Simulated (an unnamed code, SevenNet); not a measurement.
For rock-salt YN, the machine-learned potential SevenNet-l3i5 (trained on PBE and PBE+U data) gives:

| Item | Result |
|---|---|
| lattice constant a | 4.921 Å |
| elastic constant C11 | 286 GPa |
| elastic constant C44 | 112 GPa |
| polycrystal shear modulus | 106 GPa |

**Question.** What does B3LYP (VWN-RPA form) in the unnamed code (plane waves, PAW) give for the same quantities?

**Answer.** 
- lattice constant a: 4.924 Å (grows by 0.1 %)
- elastic constant C11: 309 GPa (goes up by 8.0 %)
- elastic constant C44: 134 GPa (grows by 20 %)
- Voigt–Reuss–Hill shear modulus: 123 GPa (rises by 16 %)

For comparison: lattice constant a 4.877 Å (measured, temperature not stated, no zero-point or thermal correction; as tabulated in Soto et al. (2007), arXiv:cond-mat/0703568).

Changes are worked out from the printed values.

Unless a cell is named, each level is at its own relaxed cell (SevenNet-l3i5 14.90, B3LYP (VWN-RPA form) 14.92 Å³/atom).

The unnamed code's density-functional and Hartree–Fock values are scalar-relativistic unless marked +SOC, with PAW data made under PBE.

The unnamed code is an electronic-structure program.
